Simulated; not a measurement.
# C₃H₃FO: single points with varied inputs

Aim: run C₃H₃FO under a spread of inputs, and see what each costs and gives.

Method: the settings change from run to run; program: unnamed code, Gaussian basis.

**1. The molecule**

The geometry comes from an earlier relaxation with PBE0-D4 in a triple-zeta def2 set; it is a stationary point, not always the lowest conformer.

8 atoms, charge 0, spin multiplicity 1.

Atoms are counted from 1 here; the program's logs count them from 0.

Bond lengths: C1–C2 1.486 Å, C1–H6 1.090 Å, C1–H7 1.095 Å, C1–H8 1.094 Å, C2–C3 1.489 Å, C2–O5 1.213 Å, C3–F4 1.304 Å. Angles: C2–C1–H6 110.2°, C2–C1–H7 109.7°, C2–C1–H8 109.5°, H6–C1–H7 110.0°, H6–C1–H8 110.2°, H7–C1–H8 107.2°, C1–C2–C3 123.3°, C1–C2–O5 126.7°, C3–C2–O5 109.6°, C2–C3–F4 108.9°.

**2. r2SCAN0/cc-pVTZ-DK**

Set apart from the defaults: charge +1, multiplicity 2, restricted open-shell orbitals, a grid of angular degree 23, D3(BJ) with three-body dispersion.

Input file in.yaml:

```yaml
crystal:
  periodic: [false, false, false]
  atoms:
    - {symbol: C, position_ang: [-0.618135, 0.045104, 0.745584]}
    - {symbol: C, position_ang: [0.229682, 0.358523, -0.433528]}
    - {symbol: C, position_ang: [0.577937, -0.641815, -1.480238]}
    - {symbol: F, position_ang: [1.761523, -1.126084, -1.224371]}
    - {symbol: O, position_ang: [0.626016, 1.454426, -0.770257]}
    - {symbol: H, position_ang: [-0.873202, 0.959966, 1.279723]}
    - {symbol: H, position_ang: [-0.084581, -0.640905, 1.410943]}
    - {symbol: H, position_ang: [-1.527138, -0.466213, 0.416343]}
basis:
  gaussian: {orbitals: cc-pVTZ-DK, final_grid: {core_spheres: 8, valence_spheres: 7, degree: 23}}
total_charge: 1
magnetization: {spin_polarized: false, initial_magnetization: 1}
hamiltonian: {xc: {name: r2SCAN0}, dispersion: d3bjatm}
output: {forces: true}
```

Run with:

```console
> dft run in.yaml --threads 2 --pin off --events-out ev --progress --plain --max-ram 4352MiB
```

The log of the run (excerpt; [...] marks lines left out):

```text
Functional definition: r2SCAN0
  name "r2SCAN0"
  cite "Bursch, Neugebauer, Ehlert & Grimme, J. Chem. Phys. 156, 134105 (2022) doi:10.1063/5.0086040"
  cite "Furness, Kaplan, Ning, Perdew & Sun, J. Phys. Chem. Lett. 11, 8208 (2020) doi:10.1021/acs.jpclett.0c02405"
  cite "Furness, Kaplan, Ning, Perdew & Sun, J. Phys. Chem. Lett. 11, 9248 (2020) doi:10.1021/acs.jpclett.0c03077"
  parent r2scan
[...]
1015 factors; their error is unknown
[...]
mean field -7913.21922175 eV, -290.8054426266 hartree, gradient 3.6e-5 eV, S^2 0.750000; 3 other end points of the search recorded, 0 dependent functions left out
[...]
reference -7913.21922941 eV, -290.8054429081 hartree; 19, 18 occupied and 173, 174 virtual orbitals, 1015 factors
Total energy: -7913.25848238 eV, -290.8068854281 hartree
Relativity: scalar
Atom 0 at    -0.618135     0.045104     0.745584 Å, force     0.245984    -0.698776    -0.064742 eV/Å
Atom 1 at     0.229682     0.358523    -0.433528 Å, force    -1.605050     4.781830     1.257929 eV/Å
Atom 2 at     0.577937    -0.641815    -1.480238 Å, force     4.765391    -2.284382     0.494821 eV/Å
Atom 3 at     1.761523    -1.126084    -1.224371 Å, force    -3.483489     1.042225    -1.450045 eV/Å
Atom 4 at     0.626016     1.454426    -0.770257 Å, force    -0.199721    -2.891735     0.144536 eV/Å
Atom 5 at    -0.873202     0.959966     1.279723 Å, force     0.226436    -0.004697    -0.255513 eV/Å
Atom 6 at    -0.084581    -0.640905     1.410943 Å, force    -0.073468     0.042372    -0.059753 eV/Å
Atom 7 at    -1.527138    -0.466213     0.416343 Å, force     0.123917     0.013163    -0.067231 eV/Å
Dipole moment:    -0.361042    -0.429847     0.158142 e Å
```

Wall time 9 s (2 threads of AMD EPYC 9B14, shared host); peak memory 0.57 GiB.

Largest force 5.308 eV/Å.

**3. PBE0-DH/def2-TZVP**

Edit in.yaml of step 2 so:

```diff
@@ -12,6 +12,4 @@
 basis:
-  gaussian: {orbitals: cc-pVTZ-DK, final_grid: {core_spheres: 8, valence_spheres: 7, degree: 23}}
-total_charge: 1
-magnetization: {spin_polarized: false, initial_magnetization: 1}
-hamiltonian: {xc: {name: r2SCAN0}, dispersion: d3bjatm}
+  gaussian: {orbitals: def2-TZVP}
+hamiltonian: {xc: {name: PBE0-DH}}
 output: {forces: true}
```

Same command.

The log of the run (excerpt; [...] marks lines left out):

```text
Functional definition: PBE0-DH
  name "PBE0-DH"
  cite "Brémond & Adamo, J. Chem. Phys. 135, 024106 (2011) doi:10.1063/1.3604569"
  cite "Perdew, Burke & Ernzerhof, Phys. Rev. Lett. 77, 3865 (1996) doi:10.1103/PhysRevLett.77.3865"
[...]
1170 factors; integrals over basis functions are off by at most 1.0e-3 eV
[...]
mean field -7910.57229479 eV, -290.7081698552 hartree, gradient 2.5e-6 eV, S^2 0.000000; 0 other end points of the search recorded, 0 dependent functions left out; unrestricted orbitals would lower it
5 core orbitals not correlated: weight in the atoms' cores, before any rotation towards them, 1.000 or more for the frozen orbitals, at most 0.000 for the correlated occupied ones
reference -7910.57231074 eV, -290.7081704411 hartree; 14, 14 occupied and 154, 154 virtual orbitals, 1170 factors
second order -30.99380341 eV of doubles, -0.00000000 eV of singles
[...]
Total energy: -7914.44653616 eV, -290.8505455995 hartree
Atom 0 at    -0.618135     0.045104     0.745584 Å, force    -0.011688    -0.036578     0.041034 eV/Å
Atom 1 at     0.229682     0.358523    -0.433528 Å, force     0.116883     0.281284    -0.098367 eV/Å
Atom 2 at     0.577937    -0.641815    -1.480238 Å, force     0.220191    -0.144078     0.051327 eV/Å
Atom 3 at     1.761523    -1.126084    -1.224371 Å, force    -0.289968     0.153107    -0.011044 eV/Å
Atom 4 at     0.626016     1.454426    -0.770257 Å, force    -0.124446    -0.299548     0.143216 eV/Å
Atom 5 at    -0.873202     0.959966     1.279723 Å, force     0.039259    -0.101315    -0.074006 eV/Å
Atom 6 at    -0.084581    -0.640905     1.410943 Å, force    -0.053931     0.082895    -0.078542 eV/Å
Atom 7 at    -1.527138    -0.466213     0.416343 Å, force     0.103700     0.064232     0.026381 eV/Å
Dipole moment:    -0.248281    -0.290232     0.568839 e Å
```

Wall time 7.5 s (2 threads of AMD EPYC 9B14, shared host); peak memory 0.57 GiB.

Largest force 0.355 eV/Å, dipole 3.29 D.

**4. r2SCANh/def2-SVP**

Options: multiplicity 3, D3(BJ) dispersion.

Edit in.yaml of step 3 so:

```diff
@@ -12,4 +12,4 @@
 basis:
-  gaussian: {orbitals: def2-TZVP}
-hamiltonian: {xc: {name: PBE0-DH}}
-output: {forces: true}
+  gaussian: {orbitals: def2-SVP}
+magnetization: {spin_polarized: true, initial_magnetization: 2}
+hamiltonian: {xc: {name: r2SCANh}, dispersion: d3bj}
```

Same command.

The log of the run (excerpt; [...] marks lines left out):

```text
Warning: the engine holds no damping parameters fitted to this dispersion correction and functional, so the run takes those fitted to r2scanh beside the three-body term, which d3bj leaves out (hamiltonian.dispersion, under Limitations)
Functional definition: r2SCANh
  name "r2SCANh"
  cite "Bursch, Neugebauer, Ehlert & Grimme, J. Chem. Phys. 156, 134105 (2022) doi:10.1063/5.0086040"
  cite "Furness, Kaplan, Ning, Perdew & Sun, J. Phys. Chem. Lett. 11, 8208 (2020) doi:10.1021/acs.jpclett.0c02405"
  cite "Furness, Kaplan, Ning, Perdew & Sun, J. Phys. Chem. Lett. 11, 9248 (2020) doi:10.1021/acs.jpclett.0c03077"
  parent r2scan
[...]
850 factors; integrals over basis functions are off by at most 1.2e-3 eV
[...]
mean field -7908.63526615 eV, -290.6369853655 hartree, gradient 7.0e-5 eV, S^2 2.015342; 0 other end points of the search recorded, 0 dependent functions left out
reference -7908.63527271 eV, -290.6369856067 hartree; 20, 18 occupied and 65, 67 virtual orbitals, 850 factors
Total energy: -7908.67118107 eV, -290.6383052145 hartree
```

It took 2.8 s on 2 threads of AMD EPYC 9B14, shared host; peak memory 0.26 GiB.

⟨S²⟩ 2.015.

**5. RPBE/x2c-TZVPPall**

This run has the search for lower states set to full.

Edit in.yaml of step 4 so:

```diff
@@ -12,4 +12,5 @@
 basis:
-  gaussian: {orbitals: def2-SVP}
-magnetization: {spin_polarized: true, initial_magnetization: 2}
-hamiltonian: {xc: {name: r2SCANh}, dispersion: d3bj}
+  gaussian: {orbitals: x2c-TZVPPall}
+hamiltonian: {xc: {name: RPBE}}
+scf: {lower_state_search: full}
+output: {forces: true}
```

Launched as before.

The log of the run (excerpt; [...] marks lines left out):

```text
Functional definition: RPBE
  name "RPBE"
  cite "Hammer, Hansen & Nørskov, Phys. Rev. B 59, 7413 (1999) doi:10.1103/PhysRevB.59.7413"
  cite "Perdew, Burke & Ernzerhof, Phys. Rev. Lett. 77, 3865 (1996) doi:10.1103/PhysRevLett.77.3865"
[...]
1024 factors; their error is unknown
[...]
mean field -7928.42748234 eV, -291.3643358948 hartree, gradient 2.1e-5 eV, S^2 0.000000; 0 other end points of the search recorded, 0 dependent functions left out
[...]
reference -7928.42751657 eV, -291.3643371529 hartree; 19, 19 occupied and 178, 178 virtual orbitals, 1024 factors
Total energy: -7928.42751657 eV, -291.3643371529 hartree
Relativity: scalar
Atom 0 at    -0.618135     0.045104     0.745584 Å, force    -0.176376     0.022046     0.194805 eV/Å
Atom 1 at     0.229682     0.358523    -0.433528 Å, force    -0.493345    -1.274584     0.451823 eV/Å
Atom 2 at     0.577937    -0.641815    -1.480238 Å, force    -0.934864     0.367681    -0.453115 eV/Å
Atom 3 at     1.761523    -1.126084    -1.224371 Å, force     1.216795    -0.603123     0.116232 eV/Å
Atom 4 at     0.626016     1.454426    -0.770257 Å, force     0.599733     1.575021    -0.608503 eV/Å
Atom 5 at    -0.873202     0.959966     1.279723 Å, force    -0.100926     0.200278     0.171306 eV/Å
Atom 6 at    -0.084581    -0.640905     1.410943 Å, force     0.105896    -0.166355     0.168664 eV/Å
Atom 7 at    -1.527138    -0.466213     0.416343 Å, force    -0.216913    -0.120964    -0.041213 eV/Å
Dipole moment:    -0.201781    -0.246709     0.550948 e Å
```

Run time: 2 s. Hardware: 2 threads of AMD EPYC 9B14, shared host.

Largest force 1.792 eV/Å, dipole 3.06 D.

**6. r2SCAN/aug-pcseg-2**

This run has atoms shaken by 0.08 Å, D3(BJ) dispersion, relativity set to scalar, the search for lower states set to light.

Input file in.yaml:

```yaml
crystal:
  periodic: [false, false, false]
  atoms:
    - {symbol: C, position_ang: [-0.662175, -0.061706, 0.765433]}
    - {symbol: C, position_ang: [0.237655, 0.445684, -0.465171]}
    - {symbol: C, position_ang: [0.609019, -0.642839, -1.460163]}
    - {symbol: F, position_ang: [1.870228, -1.171875, -1.238848]}
    - {symbol: O, position_ang: [0.646750, 1.499704, -0.768169]}
    - {symbol: H, position_ang: [-0.873014, 0.962021, 1.203666]}
    - {symbol: H, position_ang: [-0.107454, -0.508104, 1.466866]}
    - {symbol: H, position_ang: [-1.494812, -0.631153, 0.364907]}
basis:
  gaussian: {orbitals: aug-pcseg-2}
hamiltonian: {xc: {name: r2SCAN}, dispersion: d3bj, pseudopotentials: {relativity: scalar}}
scf: {lower_state_search: light}
output: {forces: true}
```

The command is unchanged.

The log of the run (excerpt; [...] marks lines left out):

```text
Warning: the engine holds no damping parameters fitted to this dispersion correction and functional, so the run takes those fitted to r2scan beside the three-body term, which d3bj leaves out (hamiltonian.dispersion, under Limitations)
Functional definition: r2SCAN
  name "r2SCAN"
  cite "Furness, Kaplan, Ning, Perdew & Sun, J. Phys. Chem. Lett. 11, 8208 (2020) doi:10.1021/acs.jpclett.0c02405"
  cite "Furness, Kaplan, Ning, Perdew & Sun, J. Phys. Chem. Lett. 11, 9248 (2020) doi:10.1021/acs.jpclett.0c03077"
  parent r2scan
[...]
1181 factors; their error is unknown
[...]
mean field -7923.21992379 eV, -291.1729616480 hartree, gradient 4.8e-5 eV, S^2 0.000000; 0 other end points of the search recorded, 0 dependent functions left out
[...]
reference -7923.21994537 eV, -291.1729624410 hartree; 19, 19 occupied and 280, 280 virtual orbitals, 1181 factors
Total energy: -7923.25474742 eV, -291.1742413928 hartree
Relativity: scalar
Atom 0 at    -0.662175    -0.061706     0.765433 Å, force    -0.822209     5.174721    -3.568489 eV/Å
Atom 1 at     0.237655     0.445684    -0.465171 Å, force    -0.167328    -5.934873     1.550555 eV/Å
Atom 2 at     0.609019    -0.642839    -1.460163 Å, force     1.451167    -0.605863    -0.009568 eV/Å
Atom 3 at     1.870228    -1.171875    -1.238848 Å, force    -2.280587     1.300211     0.094029 eV/Å
Atom 4 at     0.646750     1.499704    -0.768169 Å, force     0.501282     3.488053    -0.455904 eV/Å
Atom 5 at    -0.873014     0.962021     1.203666 Å, force    -0.792825    -1.252375    -0.249798 eV/Å
Atom 6 at    -0.107454    -0.508104     1.466866 Å, force     2.262225    -2.282930     2.305718 eV/Å
Atom 7 at    -1.494812    -0.631153     0.364907 Å, force    -0.151726     0.113057     0.333456 eV/Å
Dipole moment:    -0.246492    -0.179751     0.520219 e Å
```

It took 7.5 s on 2 threads of AMD EPYC 9B14, shared host; peak memory 0.43 GiB.

Largest force 6.339 eV/Å, dipole 2.90 D.

(Part 1 of 2 ends here.)
